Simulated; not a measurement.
# Rock-salt NaBr: properties by level of theory

Reference values: lattice constant a 5.926 Å (measured, low temperature, zero-point motion not removed; as tabulated in Doll and Stoll (1998), arXiv:cond-mat/9801031); bulk modulus 22.6 GPa (measured, 4 K, zero-point motion not removed; as tabulated in Doll and Stoll (1998), arXiv:cond-mat/9801031); cohesive energy 3.03 eV/atom (measured, zero-point energy (Debye) added; as tabulated in Doll and Stoll (1998), arXiv:cond-mat/9801031); band gap 7.1 eV (measured, temperature not stated, not corrected to a static lattice; as tabulated in Aguado et al. (1998), arXiv:cond-mat/9809176).

```csv
level (code),equilibrium lattice constant a (Å),bulk modulus B0 (GPa),cohesive energy (eV/atom),band gap (eV)
revPBE,6.176,15.9,2.64,4.14
rVV10,5.945,23.5,2.98,3.88
HSE06,5.992,20.4,2.84,5.37
HSE06-D3(BJ),5.829,25.5,3.14,5.62
PBE0-D3(BJ),5.842,25.2,3.10,6.28
Hartree–Fock,6.158,17.5,2.32,12.13
```

Differences from the reference values (errors of the level alone only where the reference is corrected to a static lattice):

```tsv
level	lattice constant a (%)	bulk modulus (%)	band gap (eV)
revPBE	+4.22	-30	-2.96
rVV10	+0.32	+4.0	-3.22
HSE06	+1.11	-9.7	-1.73
HSE06-D3(BJ)	-1.64	+12.8	-1.48
PBE0-D3(BJ)	-1.42	+11.5	-0.82
Hartree–Fock	+3.91	-23	+5.03
```

Nearest: lattice constant a, not ranked (one source); bulk modulus, not ranked (one source); band gap, PBE0-D3(BJ).

Computed values are for a static lattice. Spin–orbit coupling is included only where a level's name says +SOC; with heavier elements it mostly lowers gaps and can invert bands.  revPBE: the cell volume is over a tenth larger than the measured one, which is the level's own overestimate. Band gaps are at the level's own equilibrium cell; HSE06 at the measured cell; Hartree–Fock at the measured cell. Cutoffs and k meshes differ between the levels. The program's density-functional and Hartree–Fock values are scalar-relativistic unless marked +SOC, with PAW data made under PBE.

Caveats: the program's density-functional and Hartree–Fock values are scalar-relativistic unless marked +SOC, with PAW data made under PBE.

Differences are worked out from the printed values.

Free atoms are spin-polarised, in the lowest state found; at levels without +SOC their spin–orbit coupling is left out.

The program is a first-principles code.
